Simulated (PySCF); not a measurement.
**H2O2 (hydrogen peroxide) at wB97X-V/STO-3G**

What is the energy change on altering one bond length of H2O2 (hydrogen peroxide) at wB97X-V/STO-3G? The job is set up through a Python script.

The results are computed with PySCF 2.14.0.

8 further runs of the same task are left out: 8 set aside as unsound or not needed.

**Experimental background.**

Hydrogen peroxide is a twisted chain in which a single O–O bond joins two hydroxyl groups turned out of a common plane. In the gas the O–O bond is 1.4518 ± 0.0006 Å long and the O–H bond 0.962 ± 0.001 Å, with an H–O–O angle of 100.0 ± 0.1° and a dihedral angle of 113.7 ± 0.2° [2]. These are equilibrium parameters, fitted to the rotational constants of HOOH, HOOD and DOOD after coupled-cluster corrections for vibration [2]. They can be compared directly with a computed minimum, though they are not wholly independent of theory.

The measured rotational constants describe the vibrating molecule. For the ground state of HOOH, A, B and C are 301730.35, 26168.41 and 25158.11 MHz, and for DOOD 165084.51, 23328.73 and 22018.50 MHz, all quoted from earlier work [2]. Vibrational averaging places them below the constants of the static equilibrium structure, so a calculation at the minimum should give larger ones.

The two hydroxyl groups can also tunnel through the trans barrier between mirror-image forms, which splits the ground state. In HOOD, studied by submillimetre and far-infrared spectroscopy in a flowing gas of mixed isotopologues at room temperature, the splitting is 173461.54 ± 0.02 MHz [2], or roughly 6 cm⁻¹. The fit includes interaction between the two sublevels and gives each its own constants: A, B and C are 212836.71, 24848.38 and 23397.99 MHz in the lower, and 212665.34, 24812.97 and 23447.92 MHz in the upper, with fit uncertainties below 0.1 MHz [2]. A static calculation has no such splitting; it appears only when the torsional motion is solved on the potential. It also depends strongly on isotope, and in HOOH is roughly twice as large.

The infrared bands belong to H₂O₂ in ices and are doubtful as frequencies of the free molecule. After electron-irradiated water ice had been warmed to 170 K and most of the water had sublimed, the residue showed the asymmetric bend at 1389 cm⁻¹, the symmetric bend at 1454 cm⁻¹ and their combination at 2848 cm⁻¹ [3]. In the crystalline water ice at 12 K the combination band lay at 2851 ± 2 cm⁻¹ and was about 45 cm⁻¹ wide [3]. Hydrogen bonding stiffens the bends, the asymmetric one most, and so puts them well above their gas-phase positions. H₂¹⁸O₂, formed at 10 K in an ice grown from acetylene, ¹⁸O₂ and hydrogen atoms, absorbed at 832 and 1384 cm⁻¹ in reflection–absorption spectra [1]; the lower band is probably the O–O stretch.

Sources

[1] "Formation of complex molecules in translucent clouds: Acetaldehyde, vinyl alcohol, ketene, and ethanol via nonenergetic processing of C2H2 ice" (2020, arXiv:2002.06971)
[2] "Accidental Interaction in the Torsional Spectrum of Singly Deuterated Hydrogen Peroxide HOOD" (2021, arXiv:2105.09186)
[3] "Formation of Hydrogen, Oxygen, and Hydrogen Peroxide in Electron Irradiated Crystalline Water Ice" (2005, arXiv:astro-ph/0511548)

This is context; the session makes no direct comparison.

**1. The molecule**

H2O2 has 4 atoms, charge 0, and is taken as a singlet. SMILES: `OO`. The shape is that of a PBE0-D4/def2-TZVP optimisation.

Bond lengths: O1–O2 1.426 Å, O1–H3 0.965 Å, O2–H4 0.965 Å. Angles: O1–O2–H4 101.1°, O2–O1–H3 101.1°.

**2. A single-point energy at wB97X-V/STO-3G**

Input file geometry.xyz:

```xyz
4
H2O2
O     -0.486800    -0.581100     0.030600
O      0.048300     0.728400     0.206900
H      0.186400    -1.117000     0.467400
H      0.252100     0.969800    -0.704900
```

Input file job.py:

```python
from pyscf import gto, dft

system = gto.M(
    atom='geometry.xyz',
    max_memory=1860,
    charge=0,
    verbose=3,
    basis='sto-3g',
)

calc0 = dft.RKS(system)
calc0.xc = 'wb97x-v'
calc0.grids.level = 5
calc0.nlcgrids.level = 1
calc0.conv_tol = 1e-10
calc0.kernel()
if not calc0.converged:
    calc0 = calc0.newton().run(calc0.mo_coeff, calc0.mo_occ)

etot = calc0.e_tot
print('E(%s) = %.9f' % ('WB97X-V', etot))
```

Run with:

```sh
$ OMP_NUM_THREADS=1 python job.py
```

Log:

```text
converged SCF energy = -149.41563509831
E(WB97X-V) = -149.415635098
```

Wall time 7.8 s (1 thread of Arm Neoverse V2, shared host); peak memory 0.17 GiB.

**3. The distorted shape**

Input file calc.py:

```python
from pyscf import gto, dft

system = gto.M(
    atom=[
    ('O', (-0.588706, -0.701807, 0.486527)),
    ('O', (-0.053606, 0.607693, 0.662827)),
    ('H', (0.084494, -1.237707, 0.923327)),
    ('H', (0.252100, 0.969800, -0.704900)),
],
    spin=0,
    max_memory=1860,
    verbose=3,
    basis='sto-3g',
)

mf = dft.RKS(system, xc='wb97x-v')
mf.grids.level = 5
mf.nlcgrids.level = 1
mf.conv_tol = 1e-10
mf.kernel()
if not mf.converged:
    mf = mf.newton().run(mf.mo_coeff, mf.mo_occ)

e_final = mf.e_tot
print('Final energy', e_final)
```

Run with:

```sh
$ OMP_NUM_THREADS=1 python calc.py
```

Log:

```text
converged SCF energy = -149.349305261283
Final energy -149.34930526128295
```

Wall time 9.3 s (1 thread of Arm Neoverse V2, shared host); peak memory 0.17 GiB.

**4. Outcome**

Level: wB97X-V/STO-3G.

| quantity | value |
| --- | --- |
| first shape: total energy | -149.41564 Eh |
| first shape: dipole moment | 1.50 D |
| first shape: HOMO energy | -6.45 eV |
| first shape: LUMO energy | 9.29 eV |
| first shape: HOMO–LUMO gap | 15.74 eV |
| distorted shape: total energy | -149.34931 Eh |
| distorted shape: dipole moment | 1.31 D |
| distorted shape: HOMO energy | -6.55 eV |
| distorted shape: LUMO energy | 5.18 eV |
| distorted shape: HOMO–LUMO gap | 11.73 eV |
| energy change with the O2–H4 bond stretched from 0.965 to 1.447 Å | 1.805 eV |

With the O2–H4 bond stretched from 0.965 to 1.447 Å the energy rises by 1.80 eV (174 kJ/mol). The first shape isn't relaxed at this level, so the change isn't measured from a minimum. The minimal basis adds a large error of its own.
